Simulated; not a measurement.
# H2O2+ (doublet): one geometry, many settings

What do other methods and options give for H2O2+ (doublet) at this geometry, and how long do they take?

Method: the settings change from run to run; program: unnamed code, Gaussian basis.

21 further runs of the same task are left out: 7 that didn't finish, 14 set aside as unsound or not needed.

### Step 1. The system

The geometry is a PBE0/def2-TZVP stationary point (not a proven minimum) of the parent state, kept for this charge and spin.

4 atoms, charge 1, spin multiplicity 2.

Atoms are counted from 1 here; the program's logs count them from 0.

Bond lengths: O1–H3 0.969 Å, O2–H4 0.969 Å.

Coordinates:

```xyz
4
H2O2
O     0.0000   -0.1148    0.9347
O     0.0000    0.1148   -0.9347
H     0.0000    0.8517    1.0082
H     0.0000   -0.8517   -1.0082
```

### Step 2. CASCI(1,6)/6-31G

in.yaml

```yaml
crystal:
  periodic: [false, false, false]
  atoms:
    - {symbol: O, position_ang: [0.000000, -0.114833, 0.934723]}
    - {symbol: O, position_ang: [0.000000, 0.114833, -0.934723]}
    - {symbol: H, position_ang: [0.000000, 0.851694, 1.008223]}
    - {symbol: H, position_ang: [0.000000, -0.851694, -1.008223]}
basis:
  gaussian: {orbitals: 6-31G}
total_charge: 1
magnetization: {spin_polarized: false, initial_magnetization: 1}
correlation: {active_space: {window: {electrons: 1, orbitals: 6}, fixed_orbitals: true}}
output: {forces: true}
```

Run with:

```console
$ dft run in.yaml --threads 1 --pin off --events-out ev --progress --plain --max-ram 2393MiB
```

The log of the run:

```text
Functional definition: HF
  name "HF"
  cite "Fock, Z. Phys. 61, 126 (1930) doi:10.1007/BF01340294"
  parent pbe
  exchange = exact_x
  correlation = 0
214 factors; integrals over basis functions are off by at most 3.5e-4 eV
mean field evaluation 1: about -4085.6284 eV, gradient 2.2e1 eV
mean field evaluation 2: about -4085.6298 eV, gradient 2.2e1 eV
mean field evaluation 4: about -4086.6356 eV, gradient 1.2e0 eV
mean field evaluation 8: about -4086.6415 eV, gradient 1.9e-2 eV
mean field evaluation 16: about -4086.6415 eV, gradient 5.0e-7 eV
mean field evaluation 32: about -4086.6415 eV, gradient 1.3e-3 eV
mean field evaluation 64: about -4087.3994 eV, gradient 4.7e0 eV
mean field evaluation 96: about -4087.4664 eV, gradient 1.0e-2 eV
mean field -4089.16729431 eV, -150.2741263289 hartree, gradient 2.8e-6 eV, S^2 0.750000; 9 other end points of the search recorded, 0 dependent functions left out
reference -4089.16729431 eV, -150.2741263289 hartree; 9, 8 occupied and 13, 14 virtual orbitals, 214 factors
state -4089.16729431 eV, -150.2741263289 hartree
the calculation of the forces begins
WARN: the results are in doubt because the forces break the atoms' symmetry
Total energy: -4089.16729431 eV, -150.2741263289 hartree
Atom 0 at     0.000000    -0.114833     0.934723 Å, force     0.000000     0.471796    -3.762263 eV/Å
Atom 1 at     0.000000     0.114833    -0.934723 Å, force    -0.000000    -0.237576     3.359205 eV/Å
Atom 2 at     0.000000     0.851694     1.008223 Å, force    -0.000000     0.743425     1.129392 eV/Å
Atom 3 at     0.000000    -0.851694    -1.008223 Å, force    -0.000000    -0.977645    -0.726333 eV/Å
Dipole moment:    -0.000000     0.002672    -0.146390 e Å
In doubt: the forces break the atoms' symmetry
```

Wall time 0.21 s (1 thread of Arm Neoverse V2, shared host).

From the report: 2 determinants; active occupations 1.00, 0.00, 0.00, 0.00, 0.00, 0.00. With so small a space the active step adds no correlation: the energy is the mean field's. Mind the lines of doubt at the end of the log.

### Step 3. CISD/6-31G

in.yaml: that of step 2 with these lines changed.

```diff
@@ -11,3 +11,4 @@
 magnetization: {spin_polarized: false, initial_magnetization: 1}
-correlation: {active_space: {window: {electrons: 1, orbitals: 6}, fixed_orbitals: true}}
+correlation: {active_space: {ras: {orbitals: [6, 1, 13], electrons: 13, max_holes: 2, max_particles: 2}, fixed_orbitals: true}}
+accuracy: high
 output: {forces: true}
```

Same command.

The log of the run, cut to the lines that bear on the results:

```text
Functional definition: HF
  name "HF"
  cite "Fock, Z. Phys. 61, 126 (1930) doi:10.1007/BF01340294"
  parent pbe
[...]
419 factors; integrals over basis functions are off by at most 2.5e-9 eV
[...]
mean field -4089.16743439 eV, -150.2741314765 hartree, gradient 2.0e-8 eV, S^2 0.750000; 9 other end points of the search recorded, 0 dependent functions left out
reference -4089.16743439 eV, -150.2741314765 hartree; 9, 8 occupied and 13, 14 virtual orbitals, 419 factors
state -4095.50336260 eV, -150.5069725435 hartree
[...]
WARN: the results are in doubt because the forces break the atoms' symmetry
Total energy: -4095.50336260 eV, -150.5069725435 hartree
Atom 0 at     0.000000    -0.114833     0.934723 Å, force     0.000000    -0.945377    -3.945191 eV/Å
Atom 1 at     0.000000     0.114833    -0.934723 Å, force    -0.000000     0.386007     4.095029 eV/Å
Atom 2 at     0.000000     0.851694     1.008223 Å, force    -0.000000     2.098835     0.805948 eV/Å
Atom 3 at     0.000000    -0.851694    -1.008223 Å, force    -0.000000    -1.539464    -0.955786 eV/Å
Dipole moment:    -0.000000     0.001412     0.204458 e Å
In doubt: the forces break the atoms' symmetry
```

Wall time 1.1 s (1 thread of Arm Neoverse V2, shared host).

From the report: 9,099 determinants. Mind the lines of doubt at the end of the log.

### Step 4. CISD/6-31G

in.yaml: that of step 3 with these lines changed.

```diff
@@ -11,4 +11,3 @@
 magnetization: {spin_polarized: false, initial_magnetization: 1}
-correlation: {active_space: {ras: {orbitals: [6, 1, 13], electrons: 13, max_holes: 2, max_particles: 2}, fixed_orbitals: true}}
-accuracy: high
-output: {forces: true}
+hamiltonian: {pseudopotentials: {relativity: scalar}}
+correlation: {active_space: {ras: {orbitals: [8, 1, 13], electrons: 17, max_holes: 2, max_particles: 2}, fixed_orbitals: true}}
```

Launched as before.

The log of the run:

```text
Functional definition: HF
  name "HF"
  cite "Fock, Z. Phys. 61, 126 (1930) doi:10.1007/BF01340294"
  parent pbe
  exchange = exact_x
  correlation = 0
214 factors; integrals over basis functions are off by at most 3.5e-4 eV
mean field evaluation 1: about -4088.2906 eV, gradient 2.2e1 eV
mean field evaluation 2: about -4088.2920 eV, gradient 2.2e1 eV
mean field evaluation 4: about -4089.2983 eV, gradient 1.2e0 eV
mean field evaluation 8: about -4089.3042 eV, gradient 2.9e-3 eV
mean field evaluation 16: about -4089.3042 eV, gradient 7.0e-4 eV
mean field evaluation 32: about -4088.2906 eV, gradient 2.2e1 eV
mean field evaluation 64: about -4091.8189 eV, gradient 8.8e-1 eV
mean field evaluation 96: about -4090.1322 eV, gradient 2.6e-2 eV
mean field -4091.83320163 eV, -150.3720966159 hartree, gradient 2.8e-6 eV, S^2 0.750000; 9 other end points of the search recorded, 0 dependent functions left out
reference -4091.83320163 eV, -150.3720966159 hartree; 9, 8 occupied and 13, 14 virtual orbitals, 214 factors
state -4098.21112506 eV, -150.6064809786 hartree
Total energy: -4098.21112506 eV, -150.6064809786 hartree
Relativity: scalar
```

Wall time 1.6 s (1 thread of Arm Neoverse V2, shared host).

From the report: 16,824 determinants.

### Step 5. BCCD/6-31G

in.yaml: that of step 4 with these lines changed.

```diff
@@ -11,3 +11,4 @@
 magnetization: {spin_polarized: false, initial_magnetization: 1}
-hamiltonian: {pseudopotentials: {relativity: scalar}}
-correlation: {active_space: {ras: {orbitals: [8, 1, 13], electrons: 17, max_holes: 2, max_particles: 2}, fixed_orbitals: true}}
+hamiltonian: {xc: {name: r2SCAN}}
+correlation: {method: bccd, electrons: outside_noble_gas}
+scf: {lower_state_search: off}
```

Launched as before.

The log of the run, cut to the lines that bear on the results:

```text
Functional definition: r2SCAN
  name "r2SCAN"
  cite "Furness, Kaplan, Ning, Perdew & Sun, J. Phys. Chem. Lett. 11, 8208 (2020) doi:10.1021/acs.jpclett.0c02405"
  cite "Furness, Kaplan, Ning, Perdew & Sun, J. Phys. Chem. Lett. 11, 9248 (2020) doi:10.1021/acs.jpclett.0c03077"
  parent r2scan
[...]
214 factors; integrals over basis functions are off by at most 3.5e-4 eV
[...]
mean field -4107.66305100 eV, -150.9538328502 hartree, gradient 1.0e-6 eV, S^2 0.750000; 0 other end points of the search recorded, 0 dependent functions left out
2 core orbitals not correlated: weight in the atoms' cores, before any rotation towards them, 1.000 or more for the frozen orbitals, at most 0.000 for the correlated occupied ones
reference -4086.22395075 eV, -150.1659604481 hartree; 7, 6 occupied and 13, 14 virtual orbitals, 214 factors
second order -11.92989325 eV of doubles, -0.48982263 eV of singles
cycle   1  -9.09175481 eV  change   -9.3e-1 eV  update   8.1e-2
[...]
cycle  17  -9.90525071 eV  change    1.5e-6 eV  update   3.2e-6
WARN: these amplitudes may be one of several solutions (largest doubles amplitude 0.24, level shift 12.51 eV)
Total energy: -4096.12920147 eV, -150.5299716978 hartree
Checks for a lower state left out: stability, starts, cluster_reference, orbital_swaps, neighbouring_geometries, increment
```

Run time: 1.3 s. Hardware: 1 thread of Arm Neoverse V2, shared host.

From the report: correlation -9.9053 eV; largest double amplitude 0.24. The report flags that the cluster equations may have other roots.

### Step 6. CCSD on ROHF/cc-pVDZ

in.yaml: that of step 5 with these lines changed.

```diff
@@ -8,7 +8,6 @@
 basis:
-  gaussian: {orbitals: 6-31G}
+  gaussian: {orbitals: cc-pVDZ, fitting: {mean_field: def2-universal-jkfit}}
 total_charge: 1
 magnetization: {spin_polarized: false, initial_magnetization: 1}
-hamiltonian: {xc: {name: r2SCAN}}
-correlation: {method: bccd, electrons: outside_noble_gas}
+correlation: {method: ccsd, electrons: all}
 scf: {lower_state_search: off}
```

Launched as before.

The log of the run, cut to the lines that bear on the results:

```text
Functional definition: HF
  name "HF"
  cite "Fock, Z. Phys. 61, 126 (1930) doi:10.1007/BF01340294"
  parent pbe
[...]
190 factors; integrals over basis functions are off by at most 2.2e-1 eV
[...]
mean field -4090.92224374 eV, -150.3386195309 hartree, gradient 1.6e-6 eV, S^2 0.750000; 0 other end points of the search recorded, 0 dependent functions left out
reference -4090.92224374 eV, -150.3386195309 hartree; 9, 8 occupied and 29, 30 virtual orbitals, 190 factors
second order -9.22678611 eV of doubles, -0.08768707 eV of singles
cycle   1  -9.56162205 eV  change   -2.5e-1 eV  update   1.5e-1
[...]
cycle  20  -10.61161955 eV  change    1.6e-5 eV  update   1.4e-5
Total energy: -4101.53386329 eV, -150.7285893564 hartree
Checks for a lower state left out: stability, starts, cluster_reference, orbital_swaps, neighbouring_geometries, increment
```

It took 0.63 s on 1 thread of Arm Neoverse V2, shared host.

From the report: correlation -10.6116 eV; T1 0.079; largest double amplitude 0.22.

### Step 7. CCSD(T) on UHF/cc-pVDZ

in.yaml

```yaml
crystal:
  periodic: [false, false, false]
  atoms:
    - {symbol: O, position_ang: [0.000000, -0.114833, 0.934723]}
    - {symbol: O, position_ang: [0.000000, 0.114833, -0.934723]}
    - {symbol: H, position_ang: [0.000000, 0.851694, 1.008223]}
    - {symbol: H, position_ang: [0.000000, -0.851694, -1.008223]}
basis:
  gaussian: {orbitals: cc-pVDZ}
total_charge: 1
magnetization: {spin_polarized: true, initial_magnetization: 1}
correlation: {method: ccsd_t, electrons: outside_noble_gas}
accuracy: high
```

Same command.

The log of the run, cut to the lines that bear on the results:

```text
Functional definition: HF
  name "HF"
  cite "Fock, Z. Phys. 61, 126 (1930) doi:10.1007/BF01340294"
  parent pbe
[...]
756 factors; integrals over basis functions are off by at most 2.7e-9 eV
[...]
mean field -4092.33889465 eV, -150.3906804916 hartree, gradient 4.8e-8 eV, S^2 1.525744; 23 other end points of the search recorded, 0 dependent functions left out
determinant -4092.33889465 eV, -150.3906804916 hartree, with singles and doubles -4101.25067093 eV, -150.7181822290 hartree
determinant -4092.26571872 eV, -150.3879913255 hartree, with singles and doubles -4100.89091788 eV, -150.7049615485 hartree
determinant -4091.53283996 eV, -150.3610585280 hartree, with singles and doubles -4101.03377342 eV, -150.7102113926 hartree
determinant -4091.53280474 eV, -150.3610572338 hartree, with singles and doubles -4101.02873706 eV, -150.7100263097 hartree
[...]
determinant -4091.42415453 eV, -150.3570644122 hartree, with singles and doubles -4101.37580220 eV, -150.7227807184 hartree
determinant -4091.10379726 eV, -150.3452914995 hartree, with singles and doubles -4101.35418897 eV, -150.7219864471 hartree
determinant -4088.73588216 eV, -150.2582722245 hartree, with singles and doubles -4101.29752912 eV, -150.7199042358 hartree
[...]
2 core orbitals not correlated: weight in the atoms' cores, before any rotation towards them, 1.000 or more for the frozen orbitals, at most 0.000 for the correlated occupied ones
reference -4091.10379727 eV, -150.3452914999 hartree; 7, 6 occupied and 29, 30 virtual orbitals, 756 factors
second order -8.46531773 eV of doubles, -0.00000000 eV of singles
cycle   1  -8.60473218 eV  change    -1.4e0 eV  update   8.5e-2
[...]
cycle  47  -10.25040692 eV  change   2.3e-10 eV  update  9.9e-11
perturbative correction -0.67470480 eV, -0.0247949442 hartree
WARN: these amplitudes may be one of several solutions (largest doubles amplitude 0.23, level shift 8.31 eV)
Total energy: -4102.02890899 eV, -150.7467819504 hartree
```

Run time: 17 s. Hardware: 1 thread of Arm Neoverse V2, shared host.

From the report: ⟨S²⟩ of the determinant 1.610 (pure doublet: 0.75); correlation -10.9251 eV; T1 0.108; largest double amplitude 0.23. The determinant is far from a pure spin state, so its energy mixes those of several spin states (harmless only where they are near-degenerate, as at dissociation). The report flags that the cluster equations may have other roots.

### Step 8. NEVPT2(5,7)/cc-pVDZ

in.yaml: that of step 7 with these lines changed.

```diff
@@ -10,4 +10,3 @@
 total_charge: 1
-magnetization: {spin_polarized: true, initial_magnetization: 1}
-correlation: {method: ccsd_t, electrons: outside_noble_gas}
-accuracy: high
+magnetization: {spin_polarized: false, initial_magnetization: 1}
+correlation: {method: sc_nevpt2, electrons: valence, active_space: {window: {electrons: 5, orbitals: 7}}}
```

Same command.

The log of the run, cut to the lines that bear on the results:

```text
Functional definition: HF
  name "HF"
  cite "Fock, Z. Phys. 61, 126 (1930) doi:10.1007/BF01340294"
  parent pbe
[...]
349 factors; integrals over basis functions are off by at most 1.5e-3 eV
[...]
mean field -4090.92394769 eV, -150.3386821498 hartree, gradient 1.5e-6 eV, S^2 0.750000; 8 other end points of the search recorded, 0 dependent functions left out
reference -4089.15956029 eV, -150.2738421088 hartree; 9, 8 occupied and 29, 30 virtual orbitals, 349 factors
state -4094.11684318 eV, -150.4560188947 hartree
state -4094.11684318 eV, -150.4560188947 hartree; corrected -4101.27234091 eV, -150.7189785861 hartree
Total energy: -4101.27234091 eV, -150.7189785861 hartree
```

Run time: 3.5 s. Hardware: 1 thread of Arm Neoverse V2, shared host.

From the report: 186 determinants; active occupations 1.88, 1.76, 1.09, 0.24, 0.01, 0.01, 0.01.

### Step 9. CCSD(T)/cc-pVDZ

in.yaml: that of step 8 with these lines changed.

```diff
@@ -11,2 +11,5 @@
 magnetization: {spin_polarized: false, initial_magnetization: 1}
-correlation: {method: sc_nevpt2, electrons: valence, active_space: {window: {electrons: 5, orbitals: 7}}}
+hamiltonian: {xc: {name: r2SCAN}}
+correlation: {method: ccsd_t, electrons: valence}
+accuracy: high
+scf: {omitted_lower_state_checks: [cluster_reference]}
```

The command is unchanged.

The log of the run, cut to the lines that bear on the results:

```text
Functional definition: r2SCAN
  name "r2SCAN"
  cite "Furness, Kaplan, Ning, Perdew & Sun, J. Phys. Chem. Lett. 11, 8208 (2020) doi:10.1021/acs.jpclett.0c02405"
  cite "Furness, Kaplan, Ning, Perdew & Sun, J. Phys. Chem. Lett. 11, 9248 (2020) doi:10.1021/acs.jpclett.0c03077"
  parent r2scan
[...]
756 factors; integrals over basis functions are off by at most 2.7e-9 eV
[...]
mean field -4109.17329604 eV, -151.0093333318 hartree, gradient 5.8e-10 eV, S^2 0.750000; 2 other end points of the search recorded, 0 dependent functions left out
2 core orbitals not correlated: weight in the atoms' cores, before any rotation towards them, 1.000 or more for the frozen orbitals, at most 0.000 for the correlated occupied ones
reference -4087.97911637 eV, -150.2304615948 hartree; 7, 6 occupied and 29, 30 virtual orbitals, 756 factors
second order -15.08835765 eV of doubles, -0.55204369 eV of singles
cycle   1  -12.34032124 eV  change    -1.3e0 eV  update   8.1e-2
[...]
cycle  34  -13.19296711 eV  change   1.8e-10 eV  update  4.0e-10
perturbative correction -0.83615107 eV, -0.0307279851 hartree
WARN: the results are in doubt because among natural orbitals full CI differs from the method by -0.148 eV
Total energy: -4102.00823455 eV, -150.7460221787 hartree
In doubt: among natural orbitals full CI differs from the method by -0.148 eV
Checks for a lower state left out: cluster_reference
```

It took 5.5 s on 1 thread of Arm Neoverse V2, shared host.

From the report: correlation -14.0291 eV; T1 0.010; largest double amplitude 0.22. The orbitals are Kohn-Sham ones, so correlation energy and T1 don't compare with those on Hartree-Fock orbitals. The program marks this result as in doubt; its last lines say why.

### Step 10. BCCD on UHF/cc-pVDZ

in.yaml: that of step 9 with these lines changed.

```diff
@@ -10,6 +10,4 @@
 total_charge: 1
-magnetization: {spin_polarized: false, initial_magnetization: 1}
-hamiltonian: {xc: {name: r2SCAN}}
-correlation: {method: ccsd_t, electrons: valence}
-accuracy: high
-scf: {omitted_lower_state_checks: [cluster_reference]}
+magnetization: {spin_polarized: true, initial_magnetization: 1}
+correlation: {method: bccd, electrons: valence}
+scf: {lower_state_search: off}
```

Launched as before.

The log of the run, cut to the lines that bear on the results:

```text
Functional definition: HF
  name "HF"
  cite "Fock, Z. Phys. 61, 126 (1930) doi:10.1007/BF01340294"
  parent pbe
[...]
349 factors; integrals over basis functions are off by at most 1.5e-3 eV
[...]
mean field -4092.33880699 eV, -150.3906772698 hartree, gradient 2.8e-6 eV, S^2 1.525743; 0 other end points of the search recorded, 0 dependent functions left out
2 core orbitals not correlated: weight in the atoms' cores, before any rotation towards them, 1.000 or more for the frozen orbitals, at most 0.000 for the correlated occupied ones
reference -4092.33880699 eV, -150.3906772698 hartree; 7, 6 occupied and 29, 30 virtual orbitals, 349 factors
second order -7.60216312 eV of doubles, -0.00000000 eV of singles
cycle   1  -8.24576588 eV  change   -6.4e-1 eV  update   9.2e-2
[...]
cycle  64  -8.87845257 eV  change    8.2e-6 eV  update   1.6e-6
Total energy: -4101.21725956 eV, -150.7169543839 hartree
Checks for a lower state left out: stability, starts, cluster_reference, orbital_swaps, neighbouring_geometries, increment
```

It took 1.8 s on 1 thread of Arm Neoverse V2, shared host.

From the report: ⟨S²⟩ of the determinant 1.526 (pure doublet: 0.75); correlation -8.8785 eV; largest double amplitude 0.23. The determinant is far from a pure spin state, so its energy mixes those of several spin states (harmless only where they are near-degenerate, as at dissociation).

### Step 11. The runs in one table

 † marks a result that the program doubts.

| level | correlated | functions | energy (eV) | time |
| --- | --- | --- | --- | --- |
| CASCI(1,6)/6-31G † |  | 22 | -4089.1673 | 0.21 s |
| CISD/6-31G † | outside noble gas | 22 | -4095.5034 | 1.1 s |
| CISD/6-31G (relativity set) | all | 22 | -4098.2111 | 1.6 s |
| BCCD/6-31G (on r2SCAN orbitals) † | outside noble gas | 22 | -4096.1292 | 1.3 s |
| CCSD on ROHF/cc-pVDZ | all | 38 | -4101.5339 | 0.63 s |
| CCSD(T) on UHF/cc-pVDZ † | outside noble gas | 38 | -4102.0289 | 17 s |
| NEVPT2(5,7)/cc-pVDZ | valence | 38 | -4101.2723 | 3.5 s |
| CCSD(T)/cc-pVDZ (on r2SCAN orbitals) † | valence | 38 | -4102.0082 | 5.5 s |
| BCCD on UHF/cc-pVDZ | valence | 38 | -4101.2173 | 1.8 s |

### Step 12. Outcome

| quantity | value |
| --- | --- |
| runs | 9 |
| quickest | CASCI(1,6)/6-31G †, 0.21 s |
| slowest | CCSD(T) on UHF/cc-pVDZ †, 17 s |

Total energies in different bases, with other cores or another treatment of relativity can't be set against each other. CCSD(T) on UHF/cc-pVDZ † took 81 times as long as CASCI(1,6)/6-31G †; the jobs differ in more than the method.
